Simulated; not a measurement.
**SiH₃O (doublet): one geometry, many settings at a displaced geometry (v2)**

What do other methods and options give for SiH₃O (doublet) at this geometry, and how long do they take?

Computed with an electronic-structure code, Gaussian basis. Level: the settings change from run to run.

26 further runs of the same task are left out: 1 for a known fault of the program, 8 that didn't finish, 17 set aside as unsound or not needed.

**1. The system**

The geometry is a PBE0/def2-TZVP stationary point (not a proven minimum) with its atoms shifted at random (size 0.100 Å).

5 atoms, charge 0, spin multiplicity 2.

Atoms are counted from 1 here; the program's logs count them from 0.

Bond lengths: Si1–O2 1.632 Å, Si1–H3 1.477 Å, Si1–H4 1.428 Å, O2–H5 1.087 Å. Angles: O2–Si1–H3 115.3°, O2–Si1–H4 109.7°, H3–Si1–H4 110.9°, Si1–O2–H5 119.9°.

**2. CCSD(T) on UHF/STO-3G**

Input file in.yaml:

```yaml
crystal:
  periodic: [false, false, false]
  atoms:
    - {symbol: Si, position_ang: [-0.026315, -0.030802, 0.576402]}
    - {symbol: O, position_ang: [-0.016074, 0.109499, -1.049774]}
    - {symbol: H, position_ang: [0.614548, -1.250670, 1.109061]}
    - {symbol: H, position_ang: [0.541140, 1.140740, 1.163791]}
    - {symbol: H, position_ang: [-0.167298, -0.769912, -1.670417]}
basis:
  gaussian: {orbitals: STO-3G}
magnetization: {spin_polarized: true, initial_magnetization: 1}
correlation: {method: ccsd_t, electrons: valence}
accuracy: high
scf: {lower_state_search: off}
output: {forces: true}
```

The run is started by

```sh
$ dft run in.yaml --threads 1 --pin off --events-out ev --progress --plain --max-ram 2393MiB
```

The program printed (excerpt; [...] marks lines left out):

```text
Functional definition: HF
  name "HF"
  cite "Fock, Z. Phys. 61, 126 (1930) doi:10.1007/BF01340294"
  parent pbe
[...]
290 factors; integrals over basis functions are off by at most 9.2e-9 eV
[...]
mean field -9826.41583513 eV, -361.1141213570 hartree, gradient 2.7e-8 eV, S^2 0.752318; 0 other end points of the search recorded, 0 dependent functions left out
6 core orbitals not correlated: weight in the atoms' cores, before any rotation towards them, 1.000 or more for the frozen orbitals, at most 0.000 for the correlated occupied ones
reference -9826.41583513 eV, -361.1141213570 hartree; 7, 6 occupied and 4, 5 virtual orbitals, 290 factors
second order -1.94402510 eV of doubles, -0.00000000 eV of singles
cycle   1  -2.36822811 eV  change   -4.2e-1 eV  update   6.9e-2
[...]
cycle  23  -2.65234101 eV  change  -5.5e-10 eV  update  9.8e-10
perturbative correction -0.05128669 eV, -0.0018847511 hartree
[...]
Total energy: -9829.11946282 eV, -361.2134778423 hartree
Atom 0 at    -0.026315    -0.030802     0.576402 Å, force    -1.691109    -2.163494     3.028948 eV/Å
Atom 1 at    -0.016074     0.109499    -1.049774 Å, force     0.328983    -0.660726    -5.165308 eV/Å
Atom 2 at     0.614548    -1.250670     1.109061 Å, force     0.271987     0.435486    -0.323536 eV/Å
Atom 3 at     0.541140     1.140740     1.163791 Å, force     0.745724     0.561666    -0.167793 eV/Å
Atom 4 at    -0.167298    -0.769912    -1.670417 Å, force     0.344414     1.827069     2.627689 eV/Å
Dipole moment:    -0.092231    -0.211290    -0.014560 e Å
Checks for a lower state left out: starts, cluster_reference, orbital_swaps, neighbouring_geometries, increment
```

Wall time 0.57 s (1 thread of Arm Neoverse V1, shared host).

From the report: ⟨S²⟩ of the determinant 0.752 (pure doublet: 0.75); correlation -2.7036 eV; T1 0.017; largest double amplitude 0.05.

**3. CCSD(T)/cc-pVDZ**

in.yaml: that of step 2 with these lines changed.

```diff
@@ -9,7 +9,6 @@
 basis:
-  gaussian: {orbitals: STO-3G}
-magnetization: {spin_polarized: true, initial_magnetization: 1}
-correlation: {method: ccsd_t, electrons: valence}
-accuracy: high
-scf: {lower_state_search: off}
-output: {forces: true}
+  gaussian: {orbitals: cc-pVDZ, point_charges: [{charge: -0.50, position_ang: [5.275, -0.875, -0.807]}]}
+magnetization: {spin_polarized: false, initial_magnetization: 1}
+hamiltonian: {xc: {name: PBE}}
+correlation: {method: ccsd_t, electrons: all}
+scf: {omitted_lower_state_checks: [cluster_reference]}
```

Same command.

The program printed (excerpt; [...] marks lines left out):

```text
Functional definition: PBE
  name "PBE"
  cite "Perdew, Burke & Ernzerhof, Phys. Rev. Lett. 77, 3865 (1996) doi:10.1103/PhysRevLett.77.3865"
  parent pbe
[...]
440 factors; integrals over basis functions are off by at most 1.3e-3 eV
[...]
mean field -9965.87559513 eV, -366.2391730079 hartree, gradient 9.3e-7 eV, S^2 0.750000; 0 other end points of the search recorded, 0 dependent functions left out
reference -9945.38933819 eV, -365.4863169513 hartree; 13, 12 occupied and 34, 35 virtual orbitals, 440 factors
second order -8.38473644 eV of doubles, -0.51324874 eV of singles
cycle   1  -8.78525935 eV  change    1.0e-1 eV  update   8.2e-2
[...]
cycle   9  -9.12591488 eV  change    3.0e-6 eV  update   2.4e-5
perturbative correction -0.21995909 eV, -0.0080833473 hartree
Total energy: -9954.73521215 eV, -365.8297714846 hartree
Checks for a lower state left out: cluster_reference
```

Wall time 5.5 s (1 thread of Arm Neoverse V1, shared host).

From the report: correlation -9.3459 eV; T1 0.016; largest double amplitude 0.03. The orbitals are Kohn-Sham ones, so correlation energy and T1 don't compare with those on Hartree-Fock orbitals.

**4. HF/STO-3G**

Input file in.yaml:

```yaml
crystal:
  periodic: [false, false, false]
  atoms:
    - {symbol: Si, position_ang: [-0.026315, -0.030802, 0.576402]}
    - {symbol: O, position_ang: [-0.016074, 0.109499, -1.049774]}
    - {symbol: H, position_ang: [0.614548, -1.250670, 1.109061]}
    - {symbol: H, position_ang: [0.541140, 1.140740, 1.163791]}
    - {symbol: H, position_ang: [-0.167298, -0.769912, -1.670417]}
basis:
  gaussian: {orbitals: STO-3G, point_charges: [{charge: -0.50, position_ang: [4.056, -0.602, -0.610]}]}
magnetization: {spin_polarized: true, initial_magnetization: 1}
hamiltonian: {xc: hf}
output: {orbitals: {seedname: orbitals}}
```

Launched as before.

The program printed:

```text
Functional definition: HF
  name "HF"
  cite "Fock, Z. Phys. 61, 126 (1930) doi:10.1007/BF01340294"
  parent pbe
  exchange = exact_x
  correlation = 0
203 factors; integrals over basis functions are off by at most 4.1e-5 eV
mean field evaluation 1: about -9824.9799 eV, gradient 1.3e1 eV
mean field evaluation 2: about -9825.0169 eV, gradient 1.3e1 eV
mean field evaluation 4: about -9826.3773 eV, gradient 1.2e0 eV
mean field evaluation 8: about -9826.4107 eV, gradient 1.3e-2 eV
mean field -9826.41071407 eV, -361.1139331615 hartree, gradient 3.7e-5 eV, S^2 0.752361; 0 other end points of the search recorded, 0 dependent functions left out
reference -9826.41071407 eV, -361.1139331615 hartree; 13, 12 occupied and 4, 5 virtual orbitals, 203 factors
Total energy: -9826.41071407 eV, -361.1139331615 hartree
```

Run time: 0.09 s. Hardware: 1 thread of Arm Neoverse V1, shared host.

From the report: ⟨S²⟩ of the determinant 0.752 (pure doublet: 0.75).

**5. CCSD(T) on UHF/cc-pVDZ**

in.yaml: that of step 4 with these lines changed.

```diff
@@ -9,5 +9,4 @@
 basis:
-  gaussian: {orbitals: STO-3G, point_charges: [{charge: -0.50, position_ang: [4.056, -0.602, -0.610]}]}
+  gaussian: {orbitals: cc-pVDZ, fitting: {mean_field: def2-universal-jkfit}}
 magnetization: {spin_polarized: true, initial_magnetization: 1}
-hamiltonian: {xc: hf}
-output: {orbitals: {seedname: orbitals}}
+correlation: {method: ccsd_t, electrons: outside_noble_gas}
```

Same command.

The program printed (excerpt; [...] marks lines left out):

```text
Functional definition: HF
  name "HF"
  cite "Fock, Z. Phys. 61, 126 (1930) doi:10.1007/BF01340294"
  parent pbe
[...]
259 factors; integrals over basis functions are off by at most 3.5e-1 eV
[...]
mean field -9946.05924737 eV, -365.5109356598 hartree, gradient 2.4e-6 eV, S^2 0.753619; 0 other end points of the search recorded, 0 dependent functions left out
6 core orbitals not correlated: weight in the atoms' cores, before any rotation towards them, 1.000 or more for the frozen orbitals, at most 0.000 for the correlated occupied ones
reference -9946.05924737 eV, -365.5109356598 hartree; 7, 6 occupied and 34, 35 virtual orbitals, 259 factors
second order -7.60244271 eV of doubles, -0.00000000 eV of singles
cycle   1  -7.92666186 eV  change   -3.2e-1 eV  update   7.3e-2
[...]
cycle  10  -8.24390492 eV  change    8.3e-6 eV  update   1.0e-5
perturbative correction -0.17590075 eV, -0.0064642332 hartree
Total energy: -9954.47905304 eV, -365.8203578109 hartree
```

Run time: 1.3 s. Hardware: 1 thread of Arm Neoverse V1, shared host.

From the report: ⟨S²⟩ of the determinant 0.754 (pure doublet: 0.75); correlation -8.4198 eV; T1 0.015; largest double amplitude 0.03.

**6. CASCI(11,8)/STO-3G**

in.yaml: that of step 5 with these lines changed.

```diff
@@ -9,4 +9,4 @@
 basis:
-  gaussian: {orbitals: cc-pVDZ, fitting: {mean_field: def2-universal-jkfit}}
-magnetization: {spin_polarized: true, initial_magnetization: 1}
-correlation: {method: ccsd_t, electrons: outside_noble_gas}
+  gaussian: {orbitals: STO-3G}
+magnetization: {spin_polarized: false, initial_magnetization: 1}
+correlation: {active_space: {window: {electrons: 11, orbitals: 8}, fixed_orbitals: true}}
```

Launched as before.

The program printed:

```text
Functional definition: HF
  name "HF"
  cite "Fock, Z. Phys. 61, 126 (1930) doi:10.1007/BF01340294"
  parent pbe
  exchange = exact_x
  correlation = 0
203 factors; integrals over basis functions are off by at most 4.1e-5 eV
mean field evaluation 1: about -9824.9316 eV, gradient 1.8e1 eV
mean field evaluation 2: about -9824.9680 eV, gradient 1.8e1 eV
mean field evaluation 4: about -9826.3852 eV, gradient 1.6e0 eV
mean field evaluation 8: about -9826.4034 eV, gradient 2.1e-2 eV
mean field -9826.40344093 eV, -361.1136658787 hartree, gradient 1.4e-6 eV, S^2 0.750000; 0 other end points of the search recorded, 0 dependent functions left out
reference -9826.40344093 eV, -361.1136658787 hartree; 13, 12 occupied and 4, 5 virtual orbitals, 203 factors
state -9827.20662064 eV, -361.1431821885 hartree
Total energy: -9827.20662064 eV, -361.1431821885 hartree
```

Wall time 0.21 s (1 thread of Arm Neoverse V1, shared host).

From the report: 1,568 determinants; active occupations 2.00, 1.99, 1.99, 1.99, 1.98, 1.00, 0.02, 0.02.

**7. CCSD(T) on UHF/cc-pVDZ**

in.yaml: that of step 6 with these lines changed.

```diff
@@ -9,4 +9,5 @@
 basis:
-  gaussian: {orbitals: STO-3G}
-magnetization: {spin_polarized: false, initial_magnetization: 1}
-correlation: {active_space: {window: {electrons: 11, orbitals: 8}, fixed_orbitals: true}}
+  gaussian: {orbitals: cc-pVDZ}
+magnetization: {spin_polarized: true, initial_magnetization: 1}
+correlation: {method: ccsd_t, electrons: all, diis_vectors: 1}
+scf: {lower_state_search: off}
```

Same command.

The program printed (excerpt; [...] marks lines left out):

```text
Functional definition: HF
  name "HF"
  cite "Fock, Z. Phys. 61, 126 (1930) doi:10.1007/BF01340294"
  parent pbe
[...]
440 factors; integrals over basis functions are off by at most 1.3e-3 eV
[...]
mean field -9946.06005925 eV, -365.5109654959 hartree, gradient 1.9e-6 eV, S^2 0.753621; 0 other end points of the search recorded, 0 dependent functions left out
reference -9946.06005925 eV, -365.5109654959 hartree; 13, 12 occupied and 34, 35 virtual orbitals, 440 factors
second order -7.86421781 eV of doubles, -0.00000000 eV of singles
cycle   1  -8.17034086 eV  change   -3.1e-1 eV  update   7.2e-2
[...]
cycle  15  -8.48652440 eV  change    7.6e-6 eV  update   1.6e-5
perturbative correction -0.18209129 eV, -0.0066917314 hartree
Total energy: -9954.72867494 eV, -365.8295312465 hartree
Checks for a lower state left out: stability, starts, cluster_reference, orbital_swaps, neighbouring_geometries, increment
```

It took 5.5 s on 1 thread of Arm Neoverse V1, shared host.

From the report: ⟨S²⟩ of the determinant 0.754 (pure doublet: 0.75); correlation -8.6686 eV; T1 0.011; largest double amplitude 0.03.

**8. MP2 on UHF/cc-pVDZ**

in.yaml: that of step 7 with these lines changed.

```diff
@@ -11,3 +11,2 @@
 magnetization: {spin_polarized: true, initial_magnetization: 1}
-correlation: {method: ccsd_t, electrons: all, diis_vectors: 1}
-scf: {lower_state_search: off}
+correlation: {method: mp2, electrons: outside_noble_gas}
```

Same command.

The program printed:

```text
Functional definition: HF
  name "HF"
  cite "Fock, Z. Phys. 61, 126 (1930) doi:10.1007/BF01340294"
  parent pbe
  exchange = exact_x
  correlation = 0
440 factors; integrals over basis functions are off by at most 1.3e-3 eV
mean field evaluation 1: about -9943.8932 eV, gradient 2.1e1 eV
mean field evaluation 2: about -9943.9274 eV, gradient 2.1e1 eV
mean field evaluation 4: about -9946.0024 eV, gradient 2.0e0 eV
mean field evaluation 8: about -9946.0585 eV, gradient 2.4e-1 eV
mean field evaluation 16: about -9946.0601 eV, gradient 1.9e-6 eV
mean field -9946.06005925 eV, -365.5109654959 hartree, gradient 1.9e-6 eV, S^2 0.753621; 0 other end points of the search recorded, 0 dependent functions left out
6 core orbitals not correlated: weight in the atoms' cores, before any rotation towards them, 1.000 or more for the frozen orbitals, at most 0.000 for the correlated occupied ones
reference -9946.06005925 eV, -365.5109654959 hartree; 7, 6 occupied and 34, 35 virtual orbitals, 440 factors
second order -7.60833049 eV of doubles, -0.00000000 eV of singles
Total energy: -9953.66838974 eV, -365.7905664843 hartree
```

It took 0.42 s on 1 thread of Arm Neoverse V1, shared host.

From the report: ⟨S²⟩ of the determinant 0.754 (pure doublet: 0.75).

**9. BCCD on UHF/cc-pVDZ**

in.yaml: that of step 8 with these lines changed.

```diff
@@ -11,2 +11,3 @@
 magnetization: {spin_polarized: true, initial_magnetization: 1}
-correlation: {method: mp2, electrons: outside_noble_gas}
+correlation: {method: bccd, electrons: valence}
+output: {forces: true}
```

Launched as before.

The program printed (excerpt; [...] marks lines left out):

```text
Functional definition: HF
  name "HF"
  cite "Fock, Z. Phys. 61, 126 (1930) doi:10.1007/BF01340294"
  parent pbe
[...]
440 factors; integrals over basis functions are off by at most 1.3e-3 eV
[...]
mean field -9946.06005925 eV, -365.5109654959 hartree, gradient 1.9e-6 eV, S^2 0.753621; 0 other end points of the search recorded, 0 dependent functions left out
6 core orbitals not correlated: weight in the atoms' cores, before any rotation towards them, 1.000 or more for the frozen orbitals, at most 0.000 for the correlated occupied ones
reference -9946.06005925 eV, -365.5109654959 hartree; 7, 6 occupied and 34, 35 virtual orbitals, 440 factors
second order -7.60833049 eV of doubles, -0.00000000 eV of singles
cycle   1  -7.93876640 eV  change   -3.3e-1 eV  update   7.3e-2
[...]
cycle  12  -8.22916936 eV  change    1.3e-6 eV  update   2.2e-6
[...]
Total energy: -9954.28922861 eV, -365.8133818918 hartree
Atom 0 at    -0.026315    -0.030802     0.576402 Å, force    -1.265732    -1.170122     1.622590 eV/Å
Atom 1 at    -0.016074     0.109499    -1.049774 Å, force    -0.296059    -3.116838    -4.744057 eV/Å
Atom 2 at     0.614548    -1.250670     1.109061 Å, force     0.337212    -0.315068     0.018717 eV/Å
Atom 3 at     0.541140     1.140740     1.163791 Å, force     0.653803     1.092325     0.334104 eV/Å
Atom 4 at    -0.167298    -0.769912    -1.670417 Å, force     0.570776     3.509703     2.768646 eV/Å
Dipole moment:    -0.026814    -0.283995    -0.134796 e Å
```

It took 5.5 s on 1 thread of Arm Neoverse V1, shared host.

From the report: ⟨S²⟩ of the determinant 0.754 (pure doublet: 0.75); correlation -8.2292 eV; largest double amplitude 0.03.

**10. NEVPT2(3,7)/cc-pVDZ**

in.yaml: that of step 9 with these lines changed.

```diff
@@ -10,4 +10,3 @@
   gaussian: {orbitals: cc-pVDZ}
-magnetization: {spin_polarized: true, initial_magnetization: 1}
-correlation: {method: bccd, electrons: valence}
-output: {forces: true}
+magnetization: {spin_polarized: false, initial_magnetization: 1}
+correlation: {method: sc_nevpt2, electrons: valence, active_space: {window: {electrons: 3, orbitals: 7}, states: [{multiplicity: 2, weights: [0.5, 1]}, {multiplicity: 4, weights: [1]}]}}
```

The command is unchanged.

The program printed (excerpt; [...] marks lines left out):

```text
Functional definition: HF
  name "HF"
  cite "Fock, Z. Phys. 61, 126 (1930) doi:10.1007/BF01340294"
  parent pbe
[...]
864 factors; integrals over basis functions are off by at most 1.7e-7 eV
[...]
mean field -9946.02302156 eV, -365.5096043857 hartree, gradient 2.0e-6 eV, S^2 0.750000; 0 other end points of the search recorded, 0 dependent functions left out
reference -9946.02302156 eV, -365.5096043857 hartree; 13, 12 occupied and 34, 35 virtual orbitals, 864 factors
state -9946.17237573 eV, -365.5150930502 hartree
state -9942.03243953 eV, -365.3629532010 hartree
state -9946.17237573 eV, -365.5150930502 hartree; corrected -9953.61646022 eV, -365.7886581094 hartree
state -9942.03243953 eV, -365.3629532010 hartree; corrected -9949.37141561 eV, -365.6326555975 hartree
state -9939.31772444 eV, -365.2631892616 hartree
state -9939.31772444 eV, -365.2631892616 hartree; corrected -9946.13107772 eV, -365.5135753766 hartree
state -9946.59509896 eV, -365.5306278426 hartree
state -9941.88791367 eV, -365.3576419738 hartree
state -9946.59509896 eV, -365.5306278426 hartree; corrected -9953.73861407 eV, -365.7931471808 hartree
state -9941.88791367 eV, -365.3576419738 hartree; corrected -9949.29975160 eV, -365.6300219937 hartree
state -9937.50053481 eV, -365.1964087746 hartree
state -9937.50053481 eV, -365.1964087746 hartree; corrected -9944.95801894 eV, -365.4704662614 hartree
state -9946.17237573 eV, -365.5150930502 hartree; corrected -9953.61646022 eV, -365.7886581094 hartree
state -9942.03243953 eV, -365.3629532010 hartree; corrected -9949.37141561 eV, -365.6326555975 hartree
state -9939.31772444 eV, -365.2631892616 hartree; corrected -9946.13107772 eV, -365.5135753766 hartree
[...]
Total energy: -9948.92428938 eV, -365.6162240115 hartree
```

It took 7.5 s on 1 thread of Arm Neoverse V1, shared host.

From the report: 147 determinants; active occupations (of the averaged states) 1.55, 0.76, 0.64, 0.04, 0.01, 0.00, 0.00.

**11. All runs side by side**

Where basis and cores are those of an earlier UCCSDT(Q)/cc-pVDZ run (-9954.5194 eV), and the state is the same kind, the miss against it is given.

```tsv
level	correlated	functions	energy (eV)	from UCCSDT(Q) (meV)	time
CCSD(T) on UHF/STO-3G	valence	17	-9829.1195		0.57 s
CCSD(T)/cc-pVDZ (beside a point charge, on PBE orbitals)	all	47	-9954.7352		5.5 s
HF/STO-3G (beside a point charge)		17	-9826.4107		0.09 s
CCSD(T) on UHF/cc-pVDZ	outside noble gas	47	-9954.4791	40.4	1.3 s
CASCI(11,8)/STO-3G		17	-9827.2066		0.21 s
CCSD(T) on UHF/cc-pVDZ	all	47	-9954.7287		5.5 s
MP2 on UHF/cc-pVDZ	outside noble gas	47	-9953.6684	851.0	0.42 s
BCCD on UHF/cc-pVDZ	valence	47	-9954.2892	230.2	5.5 s
NEVPT2(3,7)/cc-pVDZ (mean of several states)	valence	47	-9948.9243		7.5 s
```

**12. Summary of results**

| quantity | value |
| --- | --- |
| runs | 9 |
| quickest | HF/STO-3G (beside a point charge), 0.09 s |
| slowest | NEVPT2(3,7)/cc-pVDZ (mean of several states), 7.5 s |

In words: Total energies in different bases, with other cores or another treatment of relativity can't be set against each other. NEVPT2(3,7)/cc-pVDZ (mean of several states) took 83 times as long as HF/STO-3G (beside a point charge); the jobs differ in more than the method. Among the correlated runs with a miss given, it spans +40 to +851 meV.
